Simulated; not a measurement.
**BH₄O (doublet): trial inputs and their diagnosis at distance O1–H3 along a hydrogen transfer = 1.089 Å**

2 inputs are run for BH₄O (doublet) as typed; the log has to tell whether the result can be used and what must change.

The runs use an electronic-structure code, Gaussian basis; the settings change from run to run.

### Step 1. The geometry

The geometry derives from fragments relaxed apart (PBE0/def2-TZVP) and kept rigid, so it is no stationary point. A hydrogen atom is moved between rigid fragments.

6 atoms, charge 0, spin multiplicity 2.

Atoms are counted from 1 here; the program's logs count them from 0.

Bond lengths: O1–H2 0.960 Å, O1–H3 1.089 Å, H3–B4 1.342 Å, B4–H5 1.191 Å, B4–H6 1.191 Å. Angles: H2–O1–H3 105.1°, O1–H3–B4 180.0°, H3–B4–H5 115.3°, H3–B4–H6 115.3°, H5–B4–H6 129.4°.

### Step 2. Input 1

File in.yaml:

```yaml
crystal:
  periodic: [false, false, false]
  atoms:
    - {symbol: O, position_ang: [-0.567164, -0.016025, 0.000000]}
    - {symbol: H, position_ang: [-0.699099, 0.474319, 0.000000]}
    - {symbol: H, position_ang: [0.009135, -0.016025, 0.000000]}
    - {symbol: B, position_ang: [0.719321, -0.016025, 0.000000]}
    - {symbol: H, position_ang: [0.988723, -0.016025, 0.569953]}
    - {symbol: H, position_ang: [0.988722, -0.016025, -0.569953]}
basis:
  gaussian: {orbitals: "6-31G*"}
magnetization: {spin_polarized: true, initial_magnetization: 1}
correlation: {method: ccsd, electrons: valence}
scf: {omitted_lower_state_checks: [cluster_reference]}
```

The run is started by

```sh
$ dft run in.yaml --threads 1 --pin off --events-out ev --progress --plain --max-ram 2393MiB
```

Standard output:

```text
Functional definition: HF
  name "HF"
  cite "Fock, Z. Phys. 61, 126 (1930) doi:10.1007/BF01340294"
  parent pbe
  exchange = exact_x
  correlation = 0
these checks for a lower state are left out or cut short: cluster_reference
392 factors; integrals over basis functions are off by at most 8.0e-4 eV
mean field evaluation 1: about -2697.3465 eV, gradient 2.5e1 eV
mean field evaluation 2: about -2697.3649 eV, gradient 2.5e1 eV
mean field evaluation 4: about -2699.6012 eV, gradient 1.9e0 eV
mean field evaluation 8: about -2699.6219 eV, gradient 2.6e-4 eV
mean field -2699.62191378 eV, -99.2092754621 hartree, gradient 1.9e-6 eV, S^2 0.756257; 0 other end points of the search recorded, 0 dependent functions left out
2 core orbitals not correlated: weight in the atoms' cores, before any rotation towards them, 1.000 or more for the frozen orbitals, at most 0.000 for the correlated occupied ones
reference -2699.62191378 eV, -99.2092754621 hartree; 7, 6 occupied and 29, 30 virtual orbitals, 392 factors
second order -6.01786577 eV of doubles, -0.00000000 eV of singles
cycle   1  -6.44813034 eV  change   -4.3e-1 eV  update   4.1e-2
cycle   2  -6.58311083 eV  change   -1.3e-1 eV  update   1.2e-2
cycle   3  -6.59723912 eV  change   -1.4e-2 eV  update   4.0e-3
cycle   4  -6.59546674 eV  change    1.8e-3 eV  update   1.3e-3
cycle   5  -6.59542143 eV  change    4.5e-5 eV  update   3.5e-4
cycle   6  -6.59548625 eV  change   -6.5e-5 eV  update   9.2e-5
cycle   7  -6.59548445 eV  change    1.8e-6 eV  update   3.7e-5
cycle   8  -6.59548429 eV  change    1.7e-7 eV  update   1.4e-5
Total energy: -2706.21739807 eV, -99.4516550390 hartree
Checks for a lower state left out: cluster_reference
```

It took 0.57 s on 1 thread of Arm Neoverse V1, shared host.

Diagnosis: The run converged, which proves nothing about the input. The coordinates are scaled by the bohr-ångström factor. The shortest distance is 0.51 Å, against 0.96 Å in the geometry of step 1. Its energy belongs to another geometry. Fix: restore the coordinates in ångström.

### Step 3. Input 2

File in.yaml:

```yaml
crystal:
  periodic: [false, false, false]
  atoms:
    - {symbol: O, position_ang: [-1.071739, -0.030281, 0.000000]}
    - {symbol: H, position_ang: [-1.321048, 0.896295, 0.000000]}
    - {symbol: H, position_ang: [0.017261, -0.030281, 0.000000]}
    - {symbol: B, position_ang: [1.359261, -0.030281, 0.000000]}
    - {symbol: H, position_ang: [1.868335, -0.030281, 1.077008]}
    - {symbol: H, position_ang: [1.868334, -0.030281, -1.077009]}
basis:
  gaussian: {orbitals: cc-pVDZ}
magnetization: {spin_polarized: false, initial_magnetization: 1}
correlation: {method: fic_mrcisd_q, electrons: outside_noble_gas, active_space: {window: {electrons: 2, orbitals: 1}}}
```

Launched as before.

Standard output:

```text
Functional definition: HF
  name "HF"
  cite "Fock, Z. Phys. 61, 126 (1930) doi:10.1007/BF01340294"
  parent pbe
  exchange = exact_x
  correlation = 0
433 factors; integrals over basis functions are off by at most 1.4e-3 eV
mean field evaluation 1: about -2765.4915 eV, gradient 3.2e1 eV
mean field evaluation 2: about -2765.5187 eV, gradient 3.2e1 eV
mean field evaluation 4: about -2768.1638 eV, gradient 2.3e0 eV
mean field evaluation 8: about -2768.1985 eV, gradient 1.0e-1 eV
mean field evaluation 16: about -2766.9064 eV, gradient 2.7e0 eV
mean field -2768.19872464 eV, -101.7294267782 hartree, gradient 9.9e-6 eV, S^2 0.750000; 1 other end points of the search recorded, 0 dependent functions left out
reference -2768.19872464 eV, -101.7294267782 hartree; 9, 8 occupied and 39, 40 virtual orbitals, 433 factors
Error: 2 electrons in 1 orbitals form no window around the highest filled level of the reference
```

It took 0.27 s on 1 thread of Arm Neoverse V1, shared host.

**Diagnosis.** The run stopped with an error. The active window can't be built from these electrons and orbitals. Cure: choose counts that fit the spin, the electrons and the basis.

### Step 4. How the runs ended

| input | level | ended | cause | time |
| --- | --- | --- | --- | --- |
| 1 | CCSD on UHF/6-31G* | converged | the coordinates are scaled by the bohr-ångström factor | 0.57 s |
| 2 | MRCISD+Q(2,1)/cc-pVDZ | stopped by an error | the active window can't be built from these electrons and orbitals | 0.27 s |

1 converged, 1 stopped by an error. The input that converges on a wrong geometry or spin is the dangerous one: no error points at it, so geometry and ⟨S²⟩ have to be checked.
